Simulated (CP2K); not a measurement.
# AM1 run of CH3Cl (chloromethane)

Aim: the energy change on altering one bond length of CH3Cl (chloromethane) at AM1, from 2 runs. 

The calculation is run with CP2K 2026.2.

12 further runs of the same task are left out: 10 that didn't finish, 2 set aside as unsound or not needed.

**Experimental background.**

NIST CCCBDB quotes, for the gas: dipole moment 1.87 D.

The runs below are set against these values where they give the same quantity.

### Step 1. Starting point

CH3Cl has 5 atoms, charge 0, and is taken as a singlet. As SMILES, `CCl`. The shape is that of a PBE0-D4/def2-TZVP optimisation.

Bond lengths: C1–Cl2 1.773 Å, C1–H3 1.087 Å, C1–H4 1.088 Å, C1–H5 1.088 Å. Angles: Cl2–C1–H3 108.7°, Cl2–C1–H4 108.7°, Cl2–C1–H5 108.6°, H3–C1–H4 110.3°, H3–C1–H5 110.3°, H4–C1–H5 110.3°.

### Step 2. The energy at AM1

Input file molecule.inp:

```
&FORCE_EVAL
  METHOD QS
  &DFT
    CHARGE 0
    MULTIPLICITY 1
    &QS
      METHOD AM1
      EPS_DEFAULT 1.0E-10
      &SE
        &COULOMB
          CUTOFF [angstrom] 50
          RC_RANGE [angstrom] 0
        &END
        &EXCHANGE
          CUTOFF [angstrom] 50
          RC_RANGE [angstrom] 0
        &END
      &END
    &END
    &POISSON
      PERIODIC NONE
      POISSON_SOLVER ANALYTIC
    &END
    &SCF
      SCF_GUESS ATOMIC
      EPS_SCF 1.0E-07
      MAX_SCF 40
      &OT ON
        MINIMIZER DIIS
        PRECONDITIONER FULL_ALL
      &END
      &OUTER_SCF
        EPS_SCF 1.0E-07
        MAX_SCF 8
      &END
    &END
    &PRINT
      &MOMENTS
        PERIODIC F
        REFERENCE COM
        MAX_MOMENT 1
      &END
      &MO_CUBES
        NLUMO 3
        NHOMO -1
        WRITE_CUBE F
      &END
      &HIRSHFELD OFF
      &END
    &END
  &END
  &SUBSYS
    &CELL
      ABC [angstrom] 14.3 13.7 13.6
      PERIODIC NONE
    &END
    &COORD
      C     -0.120900     0.010000     0.051300
      Cl     1.469400    -0.290800    -0.672500
      H     -0.284800    -0.715400     0.844700
      H     -0.880000    -0.097100    -0.720100
      H     -0.133800     1.019700     0.455100
    &END
    &TOPOLOGY
      &CENTER_COORDINATES
      &END
    &END
  &END
&END

&GLOBAL
  PROJECT_NAME molecule
  RUN_TYPE ENERGY
  PRINT_LEVEL MEDIUM
&END
```

Run with:

```
$ OMP_NUM_THREADS=1 cp2k.psmp -i molecule.inp > molecule.out 2>&1
```

The log of the run:

```text
CP2K| version string:                                       CP2K version 2026.2
[...]
 GLOBAL| Method name                                                        CP2K
[...]
 GLOBAL| Run type                                                         ENERGY
[...]
                             - Atoms:                                          5
[...]
                             - Spherical basis functions:                     11
[...]
 Number of electrons:                                                         14
[...]
     1 OT DIIS     0.15E+00    0.0     0.51391939       -17.7803720692 -1.78E+01
[...]
     4 OT DIIS     0.15E+00    0.0     0.00000002       -19.9705483281 -2.49E-13
  *** SCF run converged in     4 steps ***
  Core-core repulsion energy [eV]:                            459.08014757632026
  Core Hamiltonian energy [eV]:                              -869.62899588810512
  Two-electron integral energy [eV]:                         -265.75481614169178
  Electronic energy [eV]:                                   -1002.50640395895095
  Total energy [eV]:                                         -543.42625638263087
  Atomic reference energy [eV]:                               542.64919160885393
  Heat of formation [kcal/mol]:                               -17.91954080392757
[...]
 SE_DIPOLE| Moment [Debye]          1.44139426      -0.27268080      -0.65597769
 SE_DIPOLE| Derivative [a.u.]       0.00000000       0.00000000       0.00000000
 *** WARNING in qs_scf_post_se.F:140 :: Printing of MO cube files not ***
 *** implemented for Semi-Empirical method.                           ***
 ENERGY| Total FORCE_EVAL ( QS ) energy [hartree]            -19.970548328129148
[...]
```

Wall time 0.56 s (1 thread of Arm Neoverse V1, shared host).

### Step 3. The distorted shape, same level

Input file molecule.inp:

```
&GLOBAL
    PROJECT molecule
    RUN_TYPE ENERGY
    PRINT_LEVEL MEDIUM
&END GLOBAL

&FORCE_EVAL
    METHOD QUICKSTEP
    &DFT
        CHARGE 0
        MULTIPLICITY 1
        &QS
            METHOD AM1
            EPS_DEFAULT 1.0E-10
            &SE
                &COULOMB
                    CUTOFF [angstrom] 50
                    RC_RANGE [angstrom] 0
                &END COULOMB
                &EXCHANGE
                    CUTOFF [angstrom] 50
                    RC_RANGE [angstrom] 0
                &END EXCHANGE
            &END SE
        &END QS
        &POISSON
            PERIODIC NONE
            POISSON_SOLVER ANALYTIC
        &END POISSON
        &SCF
            SCF_GUESS ATOMIC
            EPS_SCF 1.0E-07
            MAX_SCF 40
            &OT ON
                MINIMIZER DIIS
                PRECONDITIONER FULL_ALL
            &END OT
            &OUTER_SCF
                EPS_SCF 1.0E-07
                MAX_SCF 8
            &END OUTER_SCF
        &END SCF
        &PRINT
            &MOMENTS
                PERIODIC F
                REFERENCE COM
                MAX_MOMENT 1
            &END MOMENTS
            &MO_CUBES
                NLUMO 3
                NHOMO -1
                WRITE_CUBE F
            &END MO_CUBES
            &HIRSHFELD OFF
            &END HIRSHFELD
        &END PRINT
    &END DFT
    &SUBSYS
        &CELL
            ABC [angstrom] 14.3 14.1 14
            PERIODIC NONE
        &END CELL
        &COORD
            C     -0.038947     0.372715    -0.345416
            Cl     1.551353     0.071915    -1.069216
            H     -0.284800    -0.715400     0.844700
            H     -0.798047     0.265615    -1.116816
            H     -0.051847     1.382415     0.058384
        &END COORD
        &TOPOLOGY
            &CENTER_COORDINATES
            &END CENTER_COORDINATES
        &END TOPOLOGY
    &END SUBSYS
&END FORCE_EVAL
```

Run with:

```
$ OMP_NUM_THREADS=1 cp2k.psmp molecule.inp > molecule.out
```

The log of the run:

```text
CP2K| version string:                                       CP2K version 2026.2
[...]
 GLOBAL| Method name                                                        CP2K
[...]
 GLOBAL| Run type                                                         ENERGY
[...]
                             - Atoms:                                          5
[...]
                             - Spherical basis functions:                     11
[...]
 Number of electrons:                                                         14
[...]
     1 OT DIIS     0.15E+00    0.0     0.46966144       -17.9425454376 -1.79E+01
[...]
     3 OT DIIS     0.15E+00    0.0     0.00000004       -19.8886921215 -7.35E-13
  *** SCF run converged in     3 steps ***
  Core-core repulsion energy [eV]:                            440.81814680251256
  Core Hamiltonian energy [eV]:                              -865.85981895216094
  Two-electron integral energy [eV]:                         -232.31432714790398
  Electronic energy [eV]:                                    -982.01698252611277
  Total energy [eV]:                                         -541.19883572360038
  Atomic reference energy [eV]:                               542.64919160885393
  Heat of formation [kcal/mol]:                                33.44600391508688
[...]
 SE_DIPOLE| Moment [Debye]          1.47624438      -0.19249936      -0.75429624
 SE_DIPOLE| Derivative [a.u.]       0.00000000       0.00000000       0.00000000
 *** WARNING in qs_scf_post_se.F:140 :: Printing of MO cube files not ***
 *** implemented for Semi-Empirical method.                           ***
 ENERGY| Total FORCE_EVAL ( QS ) energy [hartree]            -19.888692121521935
[...]
```

It took 0.58 s on 1 thread of Arm Neoverse V1, shared host.

### Step 4. Outcome

At AM1:

| quantity | value |
| --- | --- |
| first shape: total energy | -19.97055 Eh |
| first shape: dipole moment | 1.61 D |
| first shape: heat of formation | -17.9 kcal/mol |
| distorted shape: total energy | -19.88869 Eh |
| distorted shape: dipole moment | 1.67 D |
| distorted shape: heat of formation | 33.4 kcal/mol |
| energy change with the C1–H3 bond stretched from 1.087 to 1.631 Å | 2.227 eV |

One bond (distorted shape) is far stretched, which a spin-restricted single reference describes badly. With the C1–H3 bond stretched from 1.087 to 1.631 Å the energy rises by 2.23 eV (51 kcal/mol). The first shape isn't relaxed at this level, so the change isn't measured from a minimum. A restricted reference can't describe the breaking bond well at this length. Experiment gives 1.87 D for the dipole moment (NIST CCCBDB), so the computed value is 0.26 D (14 %) too low.
